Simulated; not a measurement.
**H₂F (doublet): correlated methods under varied settings at distance H1–H2 along a hydrogen transfer = 0.693 Å**

Aim: run H₂F (doublet) at one geometry under a spread of methods and options, and see what each costs and gives.

Computed with an electronic-structure code, Gaussian basis. Level: the settings change from run to run.

6 further runs of the same task are left out: 6 that didn't finish.

**1. The system**

The geometry derives from fragments relaxed apart (PBE0/def2-TZVP) and kept rigid, so it is no stationary point. A hydrogen atom is moved between rigid fragments.

3 atoms, charge 0, spin multiplicity 2.

Atoms are counted from 1 here; the program's logs count them from 0.

Bond lengths: H1–H2 0.693 Å.

**2. BCCD on ROHF/def2-SVP**

Input file in.yaml:

```yaml
crystal:
  periodic: [false, false, false]
  atoms:
    - {symbol: H, position_ang: [0.000000, 0.000000, -0.864667]}
    - {symbol: H, position_ang: [0.000000, 0.000000, -0.171667]}
    - {symbol: F, position_ang: [0.000000, 0.000000, 1.036333]}
basis:
  gaussian: {orbitals: def2-SVP}
magnetization: {spin_polarized: false, initial_magnetization: 1}
correlation: {method: bccd, electrons: valence}
accuracy: high
scf: {omitted_lower_state_checks: [cluster_reference]}
```

On the command line:

```bash
$ dft run in.yaml --threads 1 --pin off --events-out ev --progress --plain --max-ram 2393MiB
```

Log:

```text
Functional definition: HF
  name "HF"
  cite "Fock, Z. Phys. 61, 126 (1930) doi:10.1007/BF01340294"
  parent pbe
  exchange = exact_x
  correlation = 0
these checks for a lower state are left out or cut short: cluster_reference
380 factors; integrals over basis functions are off by at most 3.4e-9 eV
mean field evaluation 1: about -2729.0994 eV, gradient 1.9e1 eV
mean field evaluation 2: about -2729.0997 eV, gradient 1.9e1 eV
mean field evaluation 4: about -2730.6100 eV, gradient 4.0e0 eV
mean field evaluation 8: about -2730.8660 eV, gradient 3.8e-1 eV
mean field evaluation 16: about -2730.8663 eV, gradient 6.8e-9 eV
mean field evaluation 32: about -2729.8108 eV, gradient 8.4e-1 eV
mean field -2730.86625438 eV, -100.3574838007 hartree, gradient 6.8e-9 eV, S^2 0.750000; 5 other end points of the search recorded, 0 dependent functions left out
1 core orbitals not correlated: weight in the atoms' cores, before any rotation towards them, 1.000 or more for the frozen orbitals, at most 0.000 for the correlated occupied ones
reference -2730.86625438 eV, -100.3574838007 hartree; 5, 4 occupied and 18, 19 virtual orbitals, 380 factors
second order -5.20603822 eV of doubles, -0.16073005 eV of singles
cycle   1  -5.69464657 eV  change   -3.2e-1 eV  update   6.3e-2
cycle   2  -5.89132589 eV  change   -2.0e-1 eV  update   2.9e-2
cycle   3  -5.92375539 eV  change   -3.2e-2 eV  update   1.8e-2
cycle   4  -5.89646879 eV  change    2.7e-2 eV  update   8.0e-3
cycle   5  -5.89616242 eV  change    3.1e-4 eV  update   2.3e-3
cycle   6  -5.89546336 eV  change    7.0e-4 eV  update   5.4e-4
cycle   7  -5.89524964 eV  change    2.1e-4 eV  update   1.1e-4
cycle   8  -5.89524890 eV  change    7.4e-7 eV  update   3.4e-5
cycle   9  -5.89523730 eV  change    1.2e-5 eV  update   8.9e-6
cycle  10  -5.89522565 eV  change    1.2e-5 eV  update   2.2e-6
cycle  11  -5.89522785 eV  change   -2.2e-6 eV  update   6.6e-7
cycle  12  -5.89522694 eV  change    9.1e-7 eV  update   2.6e-7
cycle  13  -5.89522715 eV  change   -2.1e-7 eV  update   8.8e-8
cycle  14  -5.89522702 eV  change    1.3e-7 eV  update   3.1e-8
cycle  15  -5.89522709 eV  change   -6.4e-8 eV  update   1.7e-8
cycle  16  -5.89522742 eV  change   -3.4e-7 eV  update   4.0e-8
cycle  17  -5.89522744 eV  change   -2.0e-8 eV  update   1.4e-8
cycle  18  -5.89522745 eV  change   -4.8e-9 eV  update   3.2e-9
cycle  19  -5.89522745 eV  change   1.1e-10 eV  update   1.0e-9
Total energy: -2736.76148182 eV, -100.5741294134 hartree
Checks for a lower state left out: cluster_reference
```

It took 0.54 s on 1 thread of Arm Neoverse V2, shared host.

From the report: correlation -5.8952 eV; largest double amplitude 0.06.

**3. BCCD(T) on UHF/aug-cc-pVDZ**

Input file in.yaml:

```yaml
crystal:
  periodic: [false, false, false]
  atoms:
    - {symbol: H, position_ang: [0.000000, 0.000000, -0.864667]}
    - {symbol: H, position_ang: [0.000000, 0.000000, -0.171667]}
    - {symbol: F, position_ang: [0.000000, 0.000000, 1.036333]}
basis:
  gaussian: {orbitals: aug-cc-pVDZ}
magnetization: {spin_polarized: true, initial_magnetization: 1}
correlation: {method: bccd_t, electrons: outside_noble_gas}
accuracy: high
```

Same command.

Log:

```text
Functional definition: HF
  name "HF"
  cite "Fock, Z. Phys. 61, 126 (1930) doi:10.1007/BF01340294"
  parent pbe
  exchange = exact_x
  correlation = 0
673 factors; integrals over basis functions are off by at most 3.1e-9 eV
mean field evaluation 1: about -2732.2894 eV, gradient 1.4e1 eV
mean field evaluation 2: about -2732.2896 eV, gradient 1.4e1 eV
mean field evaluation 4: about -2733.6506 eV, gradient 2.9e0 eV
mean field evaluation 8: about -2733.8392 eV, gradient 7.4e-2 eV
mean field evaluation 16: about -2732.2894 eV, gradient 1.4e1 eV
mean field evaluation 32: about -2732.4296 eV, gradient 2.4e-8 eV
mean field evaluation 64: about -2732.4296 eV, gradient 5.3e-3 eV
mean field evaluation 96: about -2725.9822 eV, gradient 2.2e0 eV
mean field evaluation 128: about -2732.4296 eV, gradient 3.1e-3 eV
mean field -2733.83923880 eV, -100.4667389632 hartree, gradient 2.9e-8 eV, S^2 0.776840; 5 other end points of the search recorded, 0 dependent functions left out
determinant -2733.83923880 eV, -100.4667389632 hartree, with singles and doubles -2740.07947889 eV, -100.6960635568 hartree
determinant -2732.42956741 eV, -100.4149344951 hartree, with singles and doubles -2738.06389547 eV, -100.6219922322 hartree
1 core orbitals not correlated: weight in the atoms' cores, before any rotation towards them, 1.000 or more for the frozen orbitals, at most 0.000 for the correlated occupied ones
reference -2733.83923880 eV, -100.4667389632 hartree; 5, 4 occupied and 35, 36 virtual orbitals, 673 factors
second order -5.70996168 eV of doubles, -0.00000000 eV of singles
cycle   1  -6.22671393 eV  change   -3.0e-1 eV  update   3.8e-2
cycle   2  -6.26318258 eV  change   -3.6e-2 eV  update   1.3e-2
cycle   3  -6.26417868 eV  change   -1.0e-3 eV  update   8.5e-3
cycle   4  -6.26269404 eV  change    1.5e-3 eV  update   3.5e-3
cycle   5  -6.26342683 eV  change   -7.3e-4 eV  update   1.8e-3
cycle   6  -6.26315098 eV  change    2.8e-4 eV  update   7.0e-4
cycle   7  -6.26296121 eV  change    1.9e-4 eV  update   1.9e-4
cycle   8  -6.26297272 eV  change   -1.2e-5 eV  update   5.8e-5
cycle   9  -6.26296180 eV  change    1.1e-5 eV  update   2.1e-5
cycle  10  -6.26296266 eV  change   -8.6e-7 eV  update   7.1e-6
cycle  11  -6.26296549 eV  change   -2.8e-6 eV  update   2.3e-6
cycle  12  -6.26296502 eV  change    4.8e-7 eV  update   8.1e-7
cycle  13  -6.26296502 eV  change   -4.8e-9 eV  update   3.4e-7
cycle  14  -6.26296505 eV  change   -2.6e-8 eV  update   1.2e-7
cycle  15  -6.26296511 eV  change   -6.7e-8 eV  update   4.6e-8
cycle  16  -6.26296509 eV  change    2.2e-8 eV  update   2.2e-8
cycle  17  -6.26296484 eV  change    2.5e-7 eV  update   4.9e-8
cycle  18  -6.26296485 eV  change   -7.1e-9 eV  update   1.3e-8
cycle  19  -6.26296484 eV  change    5.0e-9 eV  update   4.6e-9
cycle  20  -6.26296484 eV  change    1.0e-9 eV  update   1.6e-9
cycle  21  -6.26296484 eV  change   3.2e-10 eV  update  5.9e-10
perturbative correction -0.14774867 eV, -0.0054296633 hartree
Total energy: -2740.24995231 eV, -100.7023283394 hartree
```

It took 2 s on 1 thread of Arm Neoverse V2, shared host.

From the report: ⟨S²⟩ of the determinant 0.777 (pure doublet: 0.75); correlation -6.4107 eV; largest double amplitude 0.04.

**4. BCCD on UHF/6-31G**

in.yaml, as its differences from that of step 3:

```diff
@@ -7,5 +7,4 @@
 basis:
-  gaussian: {orbitals: aug-cc-pVDZ}
+  gaussian: {orbitals: 6-31G, fitting: {mean_field: def2-universal-jkfit}}
 magnetization: {spin_polarized: true, initial_magnetization: 1}
-correlation: {method: bccd_t, electrons: outside_noble_gas}
-accuracy: high
+correlation: {method: bccd, electrons: outside_noble_gas}
```

Same command.

Log:

```text
Functional definition: HF
  name "HF"
  cite "Fock, Z. Phys. 61, 126 (1930) doi:10.1007/BF01340294"
  parent pbe
  exchange = exact_x
  correlation = 0
113 factors; integrals over basis functions are off by at most 3.8e-2 eV
mean field evaluation 1: about -2731.4256 eV, gradient 1.4e1 eV
mean field evaluation 2: about -2732.5959 eV, gradient 9.4e0 eV
mean field evaluation 4: about -2733.0559 eV, gradient 1.4e0 eV
mean field evaluation 8: about -2733.1093 eV, gradient 8.0e-7 eV
mean field evaluation 16: about -2731.8145 eV, gradient 1.2e0 eV
mean field evaluation 32: about -2731.8221 eV, gradient 1.3e-6 eV
mean field evaluation 64: about -2723.6867 eV, gradient 2.0e1 eV
mean field evaluation 96: about -2732.4339 eV, gradient 5.4e0 eV
mean field -2733.10928771 eV, -100.4399137552 hartree, gradient 8.0e-7 eV, S^2 0.771182; 7 other end points of the search recorded, 0 dependent functions left out
determinant -2733.10928771 eV, -100.4399137552 hartree, with singles and doubles -2736.51388310 eV, -100.5650303280 hartree
determinant -2731.82205196 eV, -100.3926087141 hartree, with singles and doubles -2734.72973989 eV, -100.4994642747 hartree
1 core orbitals not correlated: weight in the atoms' cores, before any rotation towards them, 1.000 or more for the frozen orbitals, at most 0.000 for the correlated occupied ones
reference -2733.10928771 eV, -100.4399137552 hartree; 5, 4 occupied and 7, 8 virtual orbitals, 113 factors
second order -3.02343383 eV of doubles, -0.00000000 eV of singles
cycle   1  -3.39308341 eV  change    1.2e-2 eV  update   7.1e-3
cycle   2  -3.39574454 eV  change   -2.7e-3 eV  update   2.2e-3
cycle   3  -3.39470262 eV  change    1.0e-3 eV  update   1.2e-3
cycle   4  -3.39437331 eV  change    3.3e-4 eV  update   6.0e-4
cycle   5  -3.39469288 eV  change   -3.2e-4 eV  update   2.0e-4
cycle   6  -3.39475999 eV  change   -6.7e-5 eV  update   5.4e-5
cycle   7  -3.39479513 eV  change   -3.5e-5 eV  update   1.5e-5
cycle   8  -3.39480779 eV  change   -1.3e-5 eV  update   5.6e-6
cycle   9  -3.39480830 eV  change   -5.1e-7 eV  update   1.4e-6
Total energy: -2736.50409601 eV, -100.5646706592 hartree
```

It took 0.33 s on 1 thread of Arm Neoverse V2, shared host.

From the report: ⟨S²⟩ of the determinant 0.771 (pure doublet: 0.75); correlation -3.3948 eV; largest double amplitude 0.06.

**5. CCSD on UHF/x2c-TZVPPall**

Input file in.yaml:

```yaml
crystal:
  periodic: [false, false, false]
  atoms:
    - {symbol: H, position_ang: [0.000000, 0.000000, -0.864667]}
    - {symbol: H, position_ang: [0.000000, 0.000000, -0.171667]}
    - {symbol: F, position_ang: [0.000000, 0.000000, 1.036333]}
basis:
  gaussian: {orbitals: x2c-TZVPPall}
magnetization: {spin_polarized: true, initial_magnetization: 1}
hamiltonian: {pseudopotentials: {relativity: none}}
correlation: {method: ccsd, electrons: outside_noble_gas}
scf: {omitted_lower_state_checks: [cluster_reference]}
output: {forces: true}
```

Same command.

Log:

```text
Functional definition: HF
  name "HF"
  cite "Fock, Z. Phys. 61, 126 (1930) doi:10.1007/BF01340294"
  parent pbe
  exchange = exact_x
  correlation = 0
these checks for a lower state are left out or cut short: cluster_reference
356 factors; integrals over basis functions are off by at most 1.1e-3 eV
mean field evaluation 1: about -2733.0637 eV, gradient 1.5e1 eV
mean field evaluation 2: about -2733.0669 eV, gradient 1.5e1 eV
mean field evaluation 4: about -2734.4355 eV, gradient 3.0e0 eV
mean field evaluation 8: about -2734.6282 eV, gradient 3.4e-1 eV
mean field evaluation 16: about -2733.2696 eV, gradient 2.4e-2 eV
mean field evaluation 32: about -2733.2688 eV, gradient 1.2e-5 eV
mean field -2734.63174567 eV, -100.4958630534 hartree, gradient 5.5e-6 eV, S^2 0.776411; 5 other end points of the search recorded, 0 dependent functions left out
1 core orbitals not correlated: weight in the atoms' cores, before any rotation towards them, 1.000 or more for the frozen orbitals, at most 0.000 for the correlated occupied ones
reference -2734.63174567 eV, -100.4958630534 hartree; 5, 4 occupied and 53, 54 virtual orbitals, 356 factors
second order -7.02509436 eV of doubles, -0.00000000 eV of singles
cycle   1  -7.25579391 eV  change   -2.3e-1 eV  update   6.2e-2
cycle   2  -7.48347381 eV  change   -2.3e-1 eV  update   2.5e-2
cycle   3  -7.55216724 eV  change   -6.9e-2 eV  update   1.8e-2
cycle   4  -7.55136371 eV  change    8.0e-4 eV  update   8.2e-3
cycle   5  -7.55547508 eV  change   -4.1e-3 eV  update   2.5e-3
cycle   6  -7.55630893 eV  change   -8.3e-4 eV  update   7.0e-4
cycle   7  -7.55587849 eV  change    4.3e-4 eV  update   1.7e-4
cycle   8  -7.55595389 eV  change   -7.5e-5 eV  update   5.4e-5
cycle   9  -7.55594064 eV  change    1.3e-5 eV  update   1.5e-5
cycle  10  -7.55593564 eV  change    5.0e-6 eV  update   4.8e-6
cycle  11  -7.55593589 eV  change   -2.5e-7 eV  update   1.7e-6
cycle  12  -7.55593478 eV  change    1.1e-6 eV  update   6.1e-7
the calculation of the forces begins
WARN: the results are in doubt because the basis set is contracted for relativity, which is off
Total energy: -2742.18768045 eV, -100.7735385350 hartree
Atom 0 at     0.000000     0.000000    -0.864667 Å, force    -0.000000     0.000000    -5.101900 eV/Å
Atom 1 at     0.000000     0.000000    -0.171667 Å, force     0.000000    -0.000000     4.691932 eV/Å
Atom 2 at     0.000000     0.000000     1.036333 Å, force    -0.000000     0.000000     0.409968 eV/Å
Dipole moment:    -0.000000    -0.000000    -0.284340 e Å
In doubt: the basis set is contracted for relativity, which is off
Checks for a lower state left out: cluster_reference
```

Run time: 3.6 s. Hardware: 1 thread of Arm Neoverse V2, shared host.

From the report: ⟨S²⟩ of the determinant 0.776 (pure doublet: 0.75); correlation -7.5559 eV; T1 0.031; largest double amplitude 0.05. The program marks this result as in doubt; its last lines say why.

**6. The runs in one table**

 † marks a result that the program doubts.

```
                     level         correlated  functions  energy (eV)    time
     BCCD on ROHF/def2-SVP            valence         24   -2736.7615  0.54 s
BCCD(T) on UHF/aug-cc-pVDZ  outside noble gas         41   -2740.2500     2 s
         BCCD on UHF/6-31G  outside noble gas         13   -2736.5041  0.33 s
CCSD on UHF/x2c-TZVPPall †  outside noble gas         59   -2742.1877   3.6 s
```

**7. What came out**

| quantity | value |
| --- | --- |
| runs | 4 |
| quickest | BCCD on UHF/6-31G, 0.33 s |
| slowest | CCSD on UHF/x2c-TZVPPall †, 3.6 s |

Total energies in different bases, with other cores or another treatment of relativity can't be set against each other. CCSD on UHF/x2c-TZVPPall † took 11 times as long as BCCD on UHF/6-31G; the jobs differ in more than the method.
